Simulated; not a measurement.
# BH₃ (triplet): correlated methods under varied settings at scale of all distances = 1.000, part 2 of 2

Gaussian basis; the settings change from run to run. Earlier steps stand in the parts before.

### Step 6. MRCISD+Q(relaxed)(8,6)/cc-pVDZ

The input, in.yaml:

```yaml
crystal:
  periodic: [false, false, false]
  atoms:
    - {symbol: B, position_ang: [-0.114887, 0.000009, 0.089052]}
    - {symbol: H, position_ang: [0.311423, 0.539087, -0.991887]}
    - {symbol: H, position_ang: [0.609492, -0.000048, 1.028622]}
    - {symbol: H, position_ang: [0.311340, -0.539134, -0.991888]}
basis:
  gaussian: {orbitals: cc-pVDZ, fitting: {mean_field: def2-universal-jkfit}}
magnetization: {spin_polarized: false, initial_magnetization: 2}
correlation: {method: fic_mrcisd_q_relaxed, electrons: all, active_space: {window: {electrons: 8, orbitals: 6}, states: [{multiplicity: 3, weights: [1, 0.5, 1]}, {multiplicity: 5, weights: [1]}], root: 0}}
scf: {lower_state_search: full}
```

Started as:

```sh
> dft run in.yaml --threads 1 --pin off --events-out ev --progress --plain --max-ram 2393MiB
```

Log:

```text
Functional definition: HF
  name "HF"
  cite "Fock, Z. Phys. 61, 126 (1930) doi:10.1007/BF01340294"
  parent pbe
  exchange = exact_x
  correlation = 0
129 factors; integrals over basis functions are off by at most 3.1e-1 eV
mean field evaluation 1: about -713.6433 eV, gradient 1.0e1 eV
mean field evaluation 2: about -714.4500 eV, gradient 2.7e0 eV
mean field evaluation 4: about -714.5228 eV, gradient 1.1e-1 eV
mean field evaluation 8: about -664.5662 eV, gradient 3.4e1 eV
mean field evaluation 16: about -714.5228 eV, gradient 1.2e-1 eV
mean field evaluation 32: about -714.5230 eV, gradient 1.7e-4 eV
mean field -714.52300154 eV, -26.2582359854 hartree, gradient 1.3e-6 eV, S^2 2.000000; 4 other end points of the search recorded, 0 dependent functions left out
reference -714.52300154 eV, -26.2582359854 hartree; 5, 3 occupied and 24, 26 virtual orbitals, 129 factors
state -714.46236893 eV, -26.2560077781 hartree
state -708.98392959 eV, -26.0546788459 hartree
state -707.68788950 eV, -26.0070502512 hartree
contracted CI cycle   1: correlation 0.00000000 eV, 0.0000000000 hartree, residual 1.39e1 eV
contracted CI cycle   2: correlation -2.87285967 eV, -0.1055756457 hartree, residual 2.57e0 eV
contracted CI cycle   3: correlation -2.98470654 eV, -0.1096859421 hartree, residual 7.75e-1 eV
contracted CI cycle   4: correlation -2.99454295 eV, -0.1100474236 hartree, residual 2.34e-1 eV
contracted CI cycle   5: correlation -2.99563174 eV, -0.1100874360 hartree, residual 6.73e-2 eV
contracted CI cycle   6: correlation -2.99571033 eV, -0.1100903241 hartree, residual 1.81e-2 eV
contracted CI cycle   7: correlation -2.99571603 eV, -0.1100905334 hartree, residual 5.46e-3 eV
contracted CI cycle   8: correlation -2.99571657 eV, -0.1100905533 hartree, residual 1.75e-3 eV
contracted CI cycle   9: correlation -2.99571663 eV, -0.1100905555 hartree, residual 5.48e-4 eV
state -714.46236893 eV, -26.2560077781 hartree; corrected -717.64847557 eV, -26.3730950376 hartree
contracted CI cycle   1: correlation 0.00000000 eV, 0.0000000000 hartree, residual 1.36e1 eV
contracted CI cycle   2: correlation -2.97269207 eV, -0.1092444186 hartree, residual 2.73e0 eV
contracted CI cycle   3: correlation -3.12034007 eV, -0.1146703827 hartree, residual 8.86e-1 eV
contracted CI cycle   4: correlation -3.13481652 eV, -0.1152023822 hartree, residual 3.28e-1 eV
contracted CI cycle   5: correlation -3.13741435 eV, -0.1152978509 hartree, residual 1.44e-1 eV
contracted CI cycle   6: correlation -3.13740559 eV, -0.1152975290 hartree, residual 1.48e-1 eV
contracted CI cycle   7: correlation -3.13784678 eV, -0.1153137422 hartree, residual 1.05e-1 eV
contracted CI cycle   8: correlation -3.13803287 eV, -0.1153205809 hartree, residual 3.88e-2 eV
contracted CI cycle   9: correlation -3.13807330 eV, -0.1153220668 hartree, residual 1.80e-2 eV
contracted CI cycle  10: correlation -3.13808129 eV, -0.1153223604 hartree, residual 7.48e-3 eV
contracted CI cycle  11: correlation -3.13808272 eV, -0.1153224128 hartree, residual 3.49e-3 eV
contracted CI cycle  12: correlation -3.13808299 eV, -0.1153224228 hartree, residual 2.84e-3 eV
contracted CI cycle  13: correlation -3.13808302 eV, -0.1153224239 hartree, residual 1.40e-3 eV
state -708.98392959 eV, -26.0546788459 hartree; corrected -712.36203813 eV, -26.1788220451 hartree
contracted CI cycle   1: correlation 0.00000000 eV, 0.0000000000 hartree, residual 1.37e1 eV
contracted CI cycle   2: correlation -2.82397133 eV, -0.1037790321 hartree, residual 2.48e0 eV
contracted CI cycle   3: correlation -2.92778101 eV, -0.1075939675 hartree, residual 7.04e-1 eV
contracted CI cycle   4: correlation -2.93384162 eV, -0.1078166910 hartree, residual 2.94e-1 eV
contracted CI cycle   5: correlation -2.93324994 eV, -0.1077949471 hartree, residual 4.39e-1 eV
contracted CI cycle   6: correlation -2.93580294 eV, -0.1078887682 hartree, residual 1.37e-1 eV
contracted CI cycle   7: correlation -2.93616316 eV, -0.1079020059 hartree, residual 6.44e-2 eV
contracted CI cycle   8: correlation -2.93631309 eV, -0.1079075156 hartree, residual 4.49e-2 eV
contracted CI cycle   9: correlation -2.93640041 eV, -0.1079107246 hartree, residual 3.59e-2 eV
contracted CI cycle  10: correlation -2.93643758 eV, -0.1079120905 hartree, residual 1.80e-2 eV
contracted CI cycle  11: correlation -2.93644683 eV, -0.1079124306 hartree, residual 1.02e-2 eV
contracted CI cycle  12: correlation -2.93645061 eV, -0.1079125696 hartree, residual 8.49e-3 eV
contracted CI cycle  13: correlation -2.93644673 eV, -0.1079124271 hartree, residual 2.15e-2 eV
contracted CI cycle  14: correlation -2.93645728 eV, -0.1079128148 hartree, residual 2.31e-2 eV
contracted CI cycle  15: correlation -2.93648160 eV, -0.1079137084 hartree, residual 5.08e-2 eV
contracted CI cycle  16: correlation -2.93643021 eV, -0.1079118199 hartree, residual 2.11e-2 eV
contracted CI cycle  17: correlation -2.93643908 eV, -0.1079121459 hartree, residual 7.62e-3 eV
contracted CI cycle  18: correlation -2.93644068 eV, -0.1079122045 hartree, residual 3.62e-3 eV
contracted CI cycle  19: correlation -2.93644099 eV, -0.1079122160 hartree, residual 1.55e-3 eV
contracted CI cycle  20: correlation -2.93644105 eV, -0.1079122183 hartree, residual 9.46e-4 eV
contracted CI cycle  21: correlation -2.93644109 eV, -0.1079122196 hartree, residual 9.36e-4 eV
contracted CI cycle  22: correlation -2.93644108 eV, -0.1079122192 hartree, residual 5.49e-4 eV
state -707.68788950 eV, -26.0070502512 hartree; corrected -710.81749575 eV, -26.1220611595 hartree
state -704.12275609 eV, -25.8760340149 hartree
contracted CI cycle   1: correlation 0.00000000 eV, 0.0000000000 hartree, residual 1.24e1 eV
contracted CI cycle   2: correlation -2.47968189 eV, -0.0911266285 hartree, residual 2.13e0 eV
contracted CI cycle   3: correlation -2.56373396 eV, -0.0942154853 hartree, residual 6.47e-1 eV
contracted CI cycle   4: correlation -2.57211756 eV, -0.0945235767 hartree, residual 2.31e-1 eV
contracted CI cycle   5: correlation -2.57406712 eV, -0.0945952220 hartree, residual 1.26e-1 eV
contracted CI cycle   6: correlation -2.57480077 eV, -0.0946221831 hartree, residual 9.88e-2 eV
contracted CI cycle   7: correlation -2.57517098 eV, -0.0946357879 hartree, residual 6.13e-2 eV
contracted CI cycle   8: correlation -2.57530582 eV, -0.0946407435 hartree, residual 3.41e-2 eV
contracted CI cycle   9: correlation -2.57535398 eV, -0.0946425132 hartree, residual 2.29e-2 eV
contracted CI cycle  10: correlation -2.57537566 eV, -0.0946433099 hartree, residual 1.45e-2 eV
contracted CI cycle  11: correlation -2.57538269 eV, -0.0946435680 hartree, residual 7.66e-3 eV
contracted CI cycle  12: correlation -2.57538429 eV, -0.0946436272 hartree, residual 3.23e-3 eV
contracted CI cycle  13: correlation -2.57538453 eV, -0.0946436357 hartree, residual 1.12e-3 eV
state -704.12275609 eV, -25.8760340149 hartree; corrected -706.86840633 eV, -25.9769347999 hartree
Total energy: -717.64847557 eV, -26.3730950376 hartree
```

Run time: 2 s. Hardware: 1 thread of Arm Neoverse V2, shared host.

From the report: 225 determinants; active occupations (of the averaged states) 2.00, 1.98, 1.57, 1.14, 0.73, 0.58.

### Step 7. CISDT/def2-SVP

The input, in.yaml:

```yaml
crystal:
  periodic: [false, false, false]
  atoms:
    - {symbol: B, position_ang: [-0.114887, 0.000009, 0.089052]}
    - {symbol: H, position_ang: [0.311423, 0.539087, -0.991887]}
    - {symbol: H, position_ang: [0.609492, -0.000048, 1.028622]}
    - {symbol: H, position_ang: [0.311340, -0.539134, -0.991888]}
basis:
  gaussian: {orbitals: def2-SVP}
magnetization: {spin_polarized: false, initial_magnetization: 2}
correlation: {active_space: {ras: {orbitals: [2, 2, 24], electrons: 6, max_holes: 3, max_particles: 3}, fixed_orbitals: true}}
```

The command is unchanged.

Log:

```text
Functional definition: HF
  name "HF"
  cite "Fock, Z. Phys. 61, 126 (1930) doi:10.1007/BF01340294"
  parent pbe
  exchange = exact_x
  correlation = 0
302 factors; integrals over basis functions are off by at most 1.0e-3 eV
mean field evaluation 1: about -713.0922 eV, gradient 1.1e1 eV
mean field evaluation 2: about -713.0930 eV, gradient 1.1e1 eV
mean field evaluation 4: about -713.9651 eV, gradient 5.0e-1 eV
mean field evaluation 8: about -713.9674 eV, gradient 4.6e-4 eV
mean field -713.96740657 eV, -26.2378182468 hartree, gradient 2.8e-6 eV, S^2 2.000000; 0 other end points of the search recorded, 0 dependent functions left out
reference -713.96740657 eV, -26.2378182468 hartree; 5, 3 occupied and 24, 26 virtual orbitals, 302 factors
state -716.91766307 eV, -26.3462381736 hartree
Total energy: -716.91766307 eV, -26.3462381736 hartree
```

It took 1.1 s on 1 thread of Arm Neoverse V2, shared host.

From the report: 168,876 determinants.

### Step 8. MP2 on UHF/STO-3G

The input, in.yaml:

```yaml
crystal:
  periodic: [false, false, false]
  atoms:
    - {symbol: B, position_ang: [-0.114887, 0.000009, 0.089052]}
    - {symbol: H, position_ang: [0.311423, 0.539087, -0.991887]}
    - {symbol: H, position_ang: [0.609492, -0.000048, 1.028622]}
    - {symbol: H, position_ang: [0.311340, -0.539134, -0.991888]}
basis:
  gaussian: {orbitals: STO-3G}
magnetization: {spin_polarized: true, initial_magnetization: 2}
correlation: {method: mp2, electrons: outside_noble_gas}
accuracy: high
output: {forces: true}
```

Launched as before.

Log:

```text
Functional definition: HF
  name "HF"
  cite "Fock, Z. Phys. 61, 126 (1930) doi:10.1007/BF01340294"
  parent pbe
  exchange = exact_x
  correlation = 0
108 factors; integrals over basis functions are off by at most 1.0e-8 eV
mean field evaluation 1: about -702.9471 eV, gradient 7.7e0 eV
mean field evaluation 2: about -702.9698 eV, gradient 7.7e0 eV
mean field evaluation 4: about -703.8927 eV, gradient 8.7e-1 eV
mean field evaluation 8: about -703.9084 eV, gradient 3.4e-5 eV
mean field -703.90842160 eV, -25.8681573674 hartree, gradient 1.5e-8 eV, S^2 2.003554; 0 other end points of the search recorded, 0 dependent functions left out
1 core orbitals not correlated: weight in the atoms' cores, before any rotation towards them, 1.000 or more for the frozen orbitals, at most 0.000 for the correlated occupied ones
reference -703.90842160 eV, -25.8681573674 hartree; 4, 2 occupied and 3, 5 virtual orbitals, 108 factors
second order -0.84447040 eV of doubles, -0.00000000 eV of singles
the calculation of the forces begins
mean field evaluation 16: about -703.9084 eV, gradient 1.5e-8 eV
Total energy: -704.75289199 eV, -25.8991910821 hartree
Atom 0 at    -0.114887     0.000009     0.089052 Å, force     0.175986    -0.000013    -0.194557 eV/Å
Atom 1 at     0.311423     0.539087    -0.991887 Å, force    -0.001738     1.203626     0.501302 eV/Å
Atom 2 at     0.609492    -0.000048     1.028622 Å, force    -0.172325     0.000014    -0.808046 eV/Å
Atom 3 at     0.311340    -0.539134    -0.991888 Å, force    -0.001924    -1.203627     0.501300 eV/Å
Dipole moment:     0.069733    -0.000005    -0.316449 e Å
```

It took 0.06 s on 1 thread of Arm Neoverse V2, shared host.

From the report: ⟨S²⟩ of the determinant 2.004 (pure triplet: 2.00).

### Step 9. BCCD on UHF/6-31G*

in.yaml: that of step 8 with these lines changed.

```diff
@@ -8,6 +8,4 @@
 basis:
-  gaussian: {orbitals: STO-3G}
+  gaussian: {orbitals: "6-31G*", point_charges: [{charge: -1.00, position_ang: [4.470, -0.105, 0.494]}]}
 magnetization: {spin_polarized: true, initial_magnetization: 2}
-correlation: {method: mp2, electrons: outside_noble_gas}
-accuracy: high
-output: {forces: true}
+correlation: {method: bccd, electrons: outside_noble_gas}
```

Launched as before.

Log:

```text
Functional definition: HF
  name "HF"
  cite "Fock, Z. Phys. 61, 126 (1930) doi:10.1007/BF01340294"
  parent pbe
  exchange = exact_x
  correlation = 0
235 factors; integrals over basis functions are off by at most 5.9e-4 eV
mean field evaluation 1: about -713.5242 eV, gradient 8.6e0 eV
mean field evaluation 2: about -713.5264 eV, gradient 8.6e0 eV
mean field evaluation 4: about -714.3256 eV, gradient 8.3e-1 eV
mean field evaluation 8: about -714.3418 eV, gradient 2.8e-4 eV
mean field evaluation 16: about -714.3387 eV, gradient 1.2e-1 eV
mean field -714.34179444 eV, -26.2515767476 hartree, gradient 1.3e-6 eV, S^2 2.004640; 0 other end points of the search recorded, 0 dependent functions left out
1 core orbitals not correlated: weight in the atoms' cores, before any rotation towards them, 1.000 or more for the frozen orbitals, at most 0.000 for the correlated occupied ones
reference -714.34179444 eV, -26.2515767476 hartree; 4, 2 occupied and 16, 18 virtual orbitals, 235 factors
second order -1.85878253 eV of doubles, -0.00000000 eV of singles
cycle   1  -2.22673972 eV  change   -3.7e-1 eV  update   4.5e-2
cycle   2  -2.36220479 eV  change   -1.4e-1 eV  update   1.6e-2
cycle   3  -2.37253548 eV  change   -1.0e-2 eV  update   5.0e-3
cycle   4  -2.37164543 eV  change    8.9e-4 eV  update   1.5e-3
cycle   5  -2.37173154 eV  change   -8.6e-5 eV  update   5.3e-4
cycle   6  -2.37166844 eV  change    6.3e-5 eV  update   1.5e-4
cycle   7  -2.37172160 eV  change   -5.3e-5 eV  update   4.2e-5
cycle   8  -2.37169940 eV  change    2.2e-5 eV  update   1.1e-5
cycle   9  -2.37170343 eV  change   -4.0e-6 eV  update   3.5e-6
Total energy: -716.71349788 eV, -26.3387352411 hartree
```

Wall time 0.15 s (1 thread of Arm Neoverse V2, shared host).

From the report: ⟨S²⟩ of the determinant 2.005 (pure triplet: 2.00); correlation -2.3717 eV; largest double amplitude 0.04.

### Step 10. MP2 on ROHF/6-31G*

The input, in.yaml:

```yaml
crystal:
  periodic: [false, false, false]
  atoms:
    - {symbol: B, position_ang: [-0.114887, 0.000009, 0.089052]}
    - {symbol: H, position_ang: [0.311423, 0.539087, -0.991887]}
    - {symbol: H, position_ang: [0.609492, -0.000048, 1.028622]}
    - {symbol: H, position_ang: [0.311340, -0.539134, -0.991888]}
basis:
  gaussian: {orbitals: "6-31G*"}
magnetization: {spin_polarized: false, initial_magnetization: 2}
correlation: {method: mp2, electrons: valence}
```

Same command.

Log:

```text
Functional definition: HF
  name "HF"
  cite "Fock, Z. Phys. 61, 126 (1930) doi:10.1007/BF01340294"
  parent pbe
  exchange = exact_x
  correlation = 0
235 factors; integrals over basis functions are off by at most 5.9e-4 eV
mean field evaluation 1: about -713.3748 eV, gradient 1.1e1 eV
mean field evaluation 2: about -713.3764 eV, gradient 1.1e1 eV
mean field evaluation 4: about -714.2371 eV, gradient 4.5e-1 eV
mean field evaluation 8: about -714.2390 eV, gradient 4.8e-4 eV
mean field -714.23895921 eV, -26.2477976226 hartree, gradient 4.5e-6 eV, S^2 2.000000; 0 other end points of the search recorded, 0 dependent functions left out
mean field evaluation 16: about -714.2821 eV, gradient 3.1e-1 eV
1 core orbitals not correlated: weight in the atoms' cores, before any rotation towards them, 1.000 or more for the frozen orbitals, at most 0.000 for the correlated occupied ones
reference -714.23895921 eV, -26.2477976226 hartree; 4, 2 occupied and 16, 18 virtual orbitals, 235 factors
second order -1.85904745 eV of doubles, -0.02869946 eV of singles
Total energy: -716.12670613 eV, -26.3171710422 hartree
```

It took 0.09 s on 1 thread of Arm Neoverse V2, shared host.

### Step 11. The runs in one table

```tsv
level	correlated	functions	energy (eV)	time
HF/aug-cc-pVDZ		50	-714.5555	0.24 s
CISDT/STO-3G	outside noble gas	8	-705.2168	0.09 s
CCSDT(Q) on UHF/STO-3G	all	8	-705.2453	3.2 s
CCSDT(Q)/B on ROHF/cc-pVDZ (beside a point charge)	all	29	-717.6311	4.6 s
MRCISD+Q(relaxed)(8,6)/cc-pVDZ (lowest root of an average)	all	29	-717.6485	2 s
CISDT/def2-SVP	outside noble gas	29	-716.9177	1.1 s
MP2 on UHF/STO-3G	outside noble gas	8	-704.7529	0.06 s
BCCD on UHF/6-31G* (beside a point charge)	outside noble gas	21	-716.7135	0.15 s
MP2 on ROHF/6-31G*	valence	21	-716.1267	0.09 s
```

### Step 12. What came out

This closing draws on all 2 parts.

| quantity | value |
| --- | --- |
| runs | 9 |
| quickest | MP2 on UHF/STO-3G, 0.06 s |
| slowest | CCSDT(Q)/B on ROHF/cc-pVDZ (beside a point charge), 4.6 s |

What this shows: Total energies in different bases, with other cores or another treatment of relativity can't be set against each other. CCSDT(Q)/B on ROHF/cc-pVDZ (beside a point charge) took 77 times as long as MP2 on UHF/STO-3G; the jobs differ in more than the method.
